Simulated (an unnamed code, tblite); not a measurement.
**Rock-salt NaCl, bulk modulus**

Reference value: 27.6 GPa (measured, 0 K value with the zero-point phonon effect removed; as tabulated in Mejia-Rodriguez and Trickey (2018), arXiv:1807.09216).

Task: Which of these levels comes closest to the reference?
A. GFN1-xTB (tblite)
B. PBEsol (unnamed code)
C. r²SCAN (unnamed code)
D. HSE06 (unnamed code)

Result: C, r²SCAN (unnamed code)

```tsv
level (code)	value (GPa)	cell (Å³/atom)	error (%)
GFN1-xTB (tblite)	21.1	19.98	-24
PBEsol (unnamed code)	25.8	21.98	-6.5
r²SCAN (unnamed code)	27.5	22.04	-0.4
HSE06 (unnamed code)	25.0	22.58	-9.4
```

The best agreement in this table is that of r²SCAN (-0.4 %). GFN1-xTB (-24 %) lies farthest from it. Within 15 %: PBEsol, r²SCAN, HSE06. The lowest first-principles rung that does so: DFT without exact exchange (PBEsol, r²SCAN).

GFN1-xTB: the method was fitted mainly to molecules. GFN1-xTB: the run uses a supercell at the zone centre in place of a k mesh. Each level is taken at its own relaxed cell. Cutoffs and k meshes differ between the levels. The unnamed code's density-functional and Hartree–Fock values are scalar-relativistic unless marked +SOC, with PAW data made under PBE.

Differences are worked out from the printed values.
